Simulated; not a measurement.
With DFT-PBEsol with PAW potentials, LaCuSeO in the tetragonal phase (P4/nmm; La on 2c, Cu on 2b, Se on 2c, O on 2a) relaxes to a = 4.016 Å, c = 8.638 Å. Cu has 4 nearest neighbours from 2.48 Å (tetrahedral); O has 4 nearest neighbours from 2.36 Å (tetrahedral). Its formation energy from the elements is -2.03 eV/atom, with no fitted shifts.

The Kohn–Sham gap is 1.42 eV (direct). The valence maximum lies at Γ and the conduction minimum at Γ. HSE06 on the same cell gives 2.65 eV. Gap from PBEsol with spin–orbit coupling: 1.35 eV. Electrons at the band edge weigh 0.39, 0.39, 4.8 mₑ (principal values).

An equation-of-state fit gives a bulk modulus of 83.6 GPa. The relaxed-ion elastic constants in GPa are C11 = 177, C12 = 49.3, C13 = 60.5, C33 = 101, C44 = 27.8, C66 = 46.0. The elastic constants imply a Debye temperature near 294 K. Perturbation theory gives ε∞ = 8.81 (xx = yy), 7.36 (zz). Born charges are La +4.80, Cu +0.79, Se -2.23, O -3.37 e.

Measured, for comparison: gap (eV) 2.80 [optical gap; temperature not stated; as given in Jiangang He, Cesare Franchini, Journal of Physics Condensed Matter (2017), arXiv:1706.08159] against 1.42 (1.35 with spin–orbit coupling); HSE06 2.65. The calculation is for a static lattice.

The first step of the workflow began from a Materials Project structure, measured or hypothetical; the Crystallography Open Database files this formula in space group No. 129, but the cells were not matched. Its standing as an ambient phase is unchecked. The cell was relaxed with PBEsol under the symmetry of its start; whether a distortion lowers the energy is not shown. The run is not spin-polarised. No Hubbard U is applied. The references are the lowest solids computed at this level, not always the standard phases (solids in place of the gases). Spin–orbit coupling is left out wherever it is not named.

Potentials: the later of the program's two PAW sets.
